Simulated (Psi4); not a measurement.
# A workflow on CO (carbon monoxide), part 2 of 2

Psi4 1.11. The steps go on from the part before.

**3. Vibrational wavenumbers at B3LYP-D3(BJ)/6-31G(d) (density fitting, Cartesian functions) (run 2)**

calc.inp reads:

```
memory 1600 mb

molecule geom {
  C      0.486987    -0.157390     0.250850
  O     -0.485217     0.156818    -0.249939
}

set {
  basis 6-31G*
  t 600.0
  rotational_symmetry_number 1
}

frequency('b3lyp-d3(bj)')
print_variables()
```

On the command line:

```sh
$ psi4 -n 1 calc.inp calc.out
```

calc.out, cut to the lines that bear on the results:

```text
[...]
  Running in c2v symmetry.
[...]
  Nuclear repulsion =   22.323295842180571
[...]
  Multiplicity = 1
[...]
  Nalpha       = 7
  Nbeta        = 7
[...]
    Number of basis functions: 30
[...]
   @DF-RKS iter   1:  -113.26178209883334   -4.40293e-01   2.00917e-02 ADIIS/DIIS
[...]
  Running in cs symmetry.
[...]
   @DF-RKS iter   9:  -113.31013348386746   -1.27898e-13   3.03279e-09 DIIS
[...]
  @DF-RKS Final Energy:  -113.31013348386746
   => Energetics <=
    Nuclear Repulsion Energy =             22.3232870394339535
    One-Electron Energy =                -197.9996611817248890
    Two-Electron Energy =                  73.5909061495428602
    DFT Exchange-Correlation Energy =     -11.2239377625200074
    Empirical Dispersion Energy =          -0.0007277285993759
    VV10 Nonlocal Energy =                  0.0000000000000000
    Total Energy =                       -113.3101334838674603
[...]
 Multipole Moments:
 ------------------------------------------------------------------------------------
     Multipole            Electronic (a.u.)      Nuclear  (a.u.)        Total (a.u.)
 ------------------------------------------------------------------------------------
 L = 1.  Multiply by 2.5417464519 to convert [e a0] to [Debye]
 Dipole X            :          0.0000000            0.0000000            0.0000000
 Dipole Y            :          0.0000188            0.0000021            0.0000209
 Dipole Z            :         -0.0212068           -0.0023436           -0.0235504
 Magnitude           :                                                    0.0235504
[...]
  -Total Gradient:
     Atom            X                  Y                   Z
    ------   -----------------  -----------------  -----------------
       1        0.000000000000     0.000000215518    -0.000242683098
       2        0.000000000000    -0.000000220203     0.000247958489
[...]
  ==> Harmonic Vibrational Analysis <==
[...]
  Freq [cm^-1]                2209.7436
[...]
  IR activ [km/mol]            67.9688
[...]
  Total E_0, Enthalpy at 0 [K]                                                         -113.30509932 [Eh]
[...]
  Total H, Enthalpy at  600.00 [K]                                                     -113.29839845 [Eh]
[...]
  Total G, Gibbs energy at  600.00 [K]                                                 -113.34827357 [Eh]
[...]
```

Wall time 5.7 s (1 thread of Intel Xeon 6975P-C (Granite Rapids), shared host); peak memory 0.26 GiB.

**4. A single-point energy at MP2/cc-pVTZ (density fitting, density fitting for correlation) (run 3)**

co.inp reads:

```
memory 1.6 GB

molecule m {
  0 1
  C      0.486987    -0.157390     0.250850
  O     -0.485217     0.156818    -0.249939
  symmetry c1
}

set basis cc-pVTZ
set freeze_core true

energy("mp2")
```

On the command line:

```sh
$ psi4 -n 1 co.inp co.out
```

co.out, cut to the lines that bear on the results:

```text
[...]
  Running in c1 symmetry.
[...]
  Nuclear repulsion =   22.323295842180571
[...]
  Multiplicity = 1
[...]
  Nalpha       = 7
  Nbeta        = 7
[...]
    Number of basis functions: 60
[...]
   @DF-RHF iter   1:  -112.75311055445651   -8.80719e-01   4.58203e-03 DIIS/ADIIS
[...]
   @DF-RHF iter   9:  -112.77886345107177   -2.24532e-12   6.37839e-09 DIIS
[...]
    Orbital Energies [Eh]
    ---------------------
    Doubly Occupied:
       1A    -20.666215     2A    -11.364035     3A     -1.514676
       4A     -0.802768     5A     -0.634814     6A     -0.634814
       7A     -0.554685
[...]
  @DF-RHF Final Energy:  -112.77886345107177
   => Energetics <=
    Nuclear Repulsion Energy =             22.3232958421805705
    One-Electron Energy =                -197.8603058680445201
    Two-Electron Energy =                  62.7581465747921641
    Total Energy =                       -112.7788634510717714
[...]
 Multipole Moments:
 ------------------------------------------------------------------------------------
     Multipole            Electronic (a.u.)      Nuclear  (a.u.)        Total (a.u.)
 ------------------------------------------------------------------------------------
 L = 1.  Multiply by 2.5417464519 to convert [e a0] to [Debye]
 Dipole X            :          0.0000000            0.0000000            0.0000000
 Dipole Y            :          0.0000000           -0.0000000            0.0000000
 Dipole Z            :          0.1174957           -0.0023436            0.1151522
 Magnitude           :                                                    0.1151522
[...]
```

Run time: 1.2 s. Hardware: 1 thread of Intel Xeon 6975P-C (Granite Rapids), shared host; peak memory 0.2 GiB.

**5. Summary of results**

This closing draws on all 2 parts.

| quantity | value |
| --- | --- |
| run 1, B3LYP-D3(BJ)/6-31G*: total energy at the end | -113.31013 Eh |
| run 1, B3LYP-D3(BJ)/6-31G*: dipole moment | 0.06 D |
| run 1, B3LYP-D3(BJ)/6-31G*: HOMO energy | -10.11 eV |
| run 1, B3LYP-D3(BJ)/6-31G*: LUMO energy | -0.59 eV |
| run 1, B3LYP-D3(BJ)/6-31G*: HOMO–LUMO gap | 9.52 eV |
| run 1, B3LYP-D3(BJ)/6-31G*: bond length | 1.138 Å |
| run 1, B3LYP-D3(BJ)/6-31G*: dispersion energy | -1.91 kJ/mol |
| run 2, B3LYP-D3(BJ)/6-31G*: harmonic wavenumber | 2210 cm⁻¹ |
| run 2, B3LYP-D3(BJ)/6-31G*: zero-point energy | 13.2 kJ/mol |
| run 2, B3LYP-D3(BJ)/6-31G*: ideal-gas entropy at 600 K (symmetry number 1 as used) | 52.2 cal/(mol K) |
| run 3, MP2/cc-pVTZ: total energy | -113.13549 Eh |
| run 3, MP2/cc-pVTZ: HOMO energy (Hartree–Fock orbitals) | -15.09 eV |
| run 3, MP2/cc-pVTZ: LUMO energy (Hartree–Fock orbitals) | 3.68 eV |
| run 3, MP2/cc-pVTZ: HOMO–LUMO gap (Hartree–Fock orbitals) | 18.77 eV |
| run 3, MP2/cc-pVTZ: correlation energy (2 core orbitals frozen) | -356.6 mEh |

In words: The optimisation (run 1, B3LYP-D3(BJ)/6-31G*) took 3 steps and changed the energy by -0.014 eV. The one mode (run 2, B3LYP-D3(BJ)/6-31G*) is real, so the shape is a minimum at this level. At B3LYP-D3(BJ)/6-31G*: Experiment gives 0.11 D for the dipole moment (NIST CCCBDB), so the computed value is 0.05 D (46 %) too low.
